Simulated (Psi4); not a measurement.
# CH4O (SMILES CO) at wB97X-V/def2-TZVP

Aim: the energy change on altering one bond length of CH4O at wB97X-V/def2-TZVP, from 2 runs. 

The results are computed with Psi4 1.11.

**What was measured.**

From NIST CCCBDB, for the gas: dipole moment 1.7 D.

The runs below are set against these values where they give the same quantity.

## Step 1: Starting point

CH4O: 6 atoms, total charge 0, spin state singlet. SMILES: `CO`. The shape is that of a PBE0-D4/def2-TZVP optimisation.

Bond lengths: C1–O2 1.409 Å, C1–H3 1.090 Å, C1–H4 1.097 Å, C1–H5 1.097 Å, O2–H6 0.959 Å. Angles: C1–O2–H6 108.5°, O2–C1–H3 107.0°, O2–C1–H4 112.4°, O2–C1–H5 112.4°, H3–C1–H4 108.1°, H3–C1–H5 108.1°, H4–C1–H5 108.6°.

## Step 2: The energy at wB97X-V/def2-TZVP

ch4o.py

```python
import psi4

psi4.set_memory(1600000000)
psi4.set_num_threads(1)
psi4.set_output_file('psi4.out', False)

geom = psi4.geometry("""
0 1
C     -0.088400    -0.207400    -0.275700
O     -0.165000     0.316500     1.030100
H     -0.864700    -0.968400    -0.360900
H      0.878800    -0.683600    -0.479200
H     -0.272700     0.554400    -1.043400
H      0.512100     0.988500     1.129100
symmetry c1
no_reorient
no_com
""")

psi4.set_options({
    'basis': 'def2-TZVP',
    'reference': 'rks',
    'puream': True,
    'e_convergence': 1e-09,
    'd_convergence': 1e-08,
    'scf_type': 'pk',
    'dft_radial_points': 99,
    'dft_spherical_points': 590,
})

e_tot = psi4.energy("WB97X-V", molecule=geom)
print('E =', round(e_tot, 9))
for k, v in sorted(psi4.core.scalar_variables().items()):
    print(f'{k:45s} {v:18.10f}')
```

The run is started by

```sh
$ python ch4o.py
```

psi4.out:

```text
[...]
  Running in c1 symmetry.
[...]
  Nuclear repulsion =   40.458002606553038
[...]
  Multiplicity = 1
[...]
  Nalpha       = 9
  Nbeta        = 9
[...]
    Number of basis functions: 86
[...]
   @RKS iter   1:  -115.60527772570330   -4.53407e-01   6.38561e-03 ADIIS/DIIS
[...]
   @RKS iter  11:  -115.72988401675364   -1.16529e-12   2.01066e-09 DIIS
[...]
    Orbital Energies [Eh]
    ---------------------
    Doubly Occupied:
       1A    -19.208538     2A    -10.306754     3A     -1.151525
       4A     -0.809023     5A     -0.622553     6A     -0.552929
       7A     -0.536471     8A     -0.443170     9A     -0.383089
[...]
  @RKS Final Energy:  -115.72988401675364
   => Energetics <=
    Nuclear Repulsion Energy =             40.4580026065530376
    One-Electron Energy =                -237.2471687792367163
    Two-Electron Energy =                  91.7061338076982366
    DFT Exchange-Correlation Energy =     -10.7204798990043138
    Empirical Dispersion Energy =           0.0000000000000000
    VV10 Nonlocal Energy =                  0.0736282472361158
    Total Energy =                       -115.7298840167536440
[...]
 Multipole Moments:
 ------------------------------------------------------------------------------------
     Multipole            Electronic (a.u.)      Nuclear  (a.u.)        Total (a.u.)
 ------------------------------------------------------------------------------------
 L = 1.  Multiply by 2.5417464519 to convert [e a0] to [Debye]
 Dipole X            :          3.4673305           -3.0177036            0.4496269
 Dipole Y            :         -2.0158589            2.2270422            0.2111833
 Dipole Z            :        -11.4711081           11.0212607           -0.4498474
 Magnitude           :                                                    0.6701682
[...]
```

The script printed:

```text
E = -115.729884017
CURRENT ENERGY                                   -115.7298840168
CURRENT REFERENCE ENERGY                         -115.7298840168
DD SOLVATION ENERGY                                 0.0000000000
DFT FUNCTIONAL TOTAL ENERGY                      -115.7298840168
DFT TOTAL ENERGY                                 -115.7298840168
DFT VV10 ENERGY                                     0.0736282472
DFT XC ENERGY                                     -10.7204798990
GRID ELECTRONS ALPHA                                9.0000000945
GRID ELECTRONS BETA                                 9.0000000945
GRID ELECTRONS TOTAL                               18.0000001890
NUCLEAR REPULSION ENERGY                           40.4580026066
ONE-ELECTRON ENERGY                              -237.2471687792
PCM POLARIZATION ENERGY                             0.0000000000
PE ENERGY                                           0.0000000000
SCF ITERATION ENERGY                             -115.7298840168
SCF ITERATIONS                                     11.0000000000
SCF TOTAL ENERGY                                 -115.7298840168
TWO-ELECTRON ENERGY                                91.7061338077
XC GRID RADIAL POINTS                              99.0000000000
XC GRID SPHERICAL POINTS                          590.0000000000
XC GRID TOTAL POINTS                           336116.0000000000
```

Run time: 50 s. Hardware: 1 thread of Intel Xeon 6975P-C (Granite Rapids), shared host; peak memory 0.77 GiB.

## Step 3: The distorted shape, same level

ch4o.inp

```
memory 1600 mb

molecule {
  0 1
  C     -0.291520    -0.408990    -0.305399
  O     -0.368120     0.114910     1.000401
  H     -1.067820    -1.169990    -0.390599
  H      0.675680    -0.885190    -0.508899
  H     -0.475820     0.352810    -1.073099
  H      0.512100     0.988500     1.129100
  symmetry c1
}

set basis def2-TZVP
set puream true
set e_convergence 1e-09
set d_convergence 1e-08
set scf_type pk
set dft_radial_points 99
set dft_spherical_points 590

energy('wb97x-v')
print_variables()
```

The run is started by

```sh
$ psi4 -n 1 ch4o.inp ch4o.out
```

ch4o.out:

```text
[...]
  Running in c1 symmetry.
[...]
  Nuclear repulsion =   39.232308465703966
[...]
  Multiplicity = 1
[...]
  Nalpha       = 9
  Nbeta        = 9
[...]
    Number of basis functions: 86
[...]
   @RKS iter   1:  -115.53815472385406   -5.40301e-01   6.53799e-03 DIIS/ADIIS
[...]
   @RKS iter  11:  -115.68599748344040   -1.13261e-11   5.30104e-09 DIIS
[...]
    Orbital Energies [Eh]
    ---------------------
    Doubly Occupied:
       1A    -19.226952     2A    -10.304635     3A     -1.116738
       4A     -0.789738     5A     -0.590250     6A     -0.549333
       7A     -0.528624     8A     -0.430932     9A     -0.376023
[...]
  @RKS Final Energy:  -115.68599748344040
   => Energetics <=
    Nuclear Repulsion Energy =             39.2323084657039658
    One-Electron Energy =                -234.9623365919481159
    Two-Electron Energy =                  90.6086557352771109
    DFT Exchange-Correlation Energy =     -10.6381018535075285
    Empirical Dispersion Energy =           0.0000000000000000
    VV10 Nonlocal Energy =                  0.0734767610341698
    Total Energy =                       -115.6859974834404028
[...]
 Multipole Moments:
 ------------------------------------------------------------------------------------
     Multipole            Electronic (a.u.)      Nuclear  (a.u.)        Total (a.u.)
 ------------------------------------------------------------------------------------
 L = 1.  Multiply by 2.5417464519 to convert [e a0] to [Debye]
 Dipole X            :         -0.3235750            0.8070977            0.4835227
 Dipole Y            :          0.4701610           -0.2244229            0.2457381
 Dipole Z            :          1.6898354           -2.1325911           -0.4427557
 Magnitude           :                                                    0.7001528
[...]
```

It took 52 s on 1 thread of Intel Xeon 6975P-C (Granite Rapids), shared host; peak memory 0.77 GiB.

## Step 4: What came out

Level: wB97X-V/def2-TZVP.

```
                                                         quantity          value
                                        first shape: total energy  -115.72988 Eh
                                       first shape: dipole moment         1.70 D
                                         first shape: HOMO energy      -10.42 eV
                                         first shape: LUMO energy        3.05 eV
                                       first shape: HOMO–LUMO gap       13.47 eV
                                    distorted shape: total energy  -115.68600 Eh
                                   distorted shape: dipole moment         1.78 D
                                     distorted shape: HOMO energy      -10.23 eV
                                     distorted shape: LUMO energy        1.70 eV
                                   distorted shape: HOMO–LUMO gap       11.93 eV
energy change with the O2–H6 bond stretched from 0.959 to 1.247 Å       1.194 eV
```

**Reading.** With the O2–H6 bond stretched from 0.959 to 1.247 Å the energy rises by 1.19 eV (115 kJ/mol). The first shape isn't relaxed at this level, so the change isn't measured from a minimum. Experiment gives 1.70 D for the dipole moment (NIST CCCBDB), so the computed value is within 0.01 D.
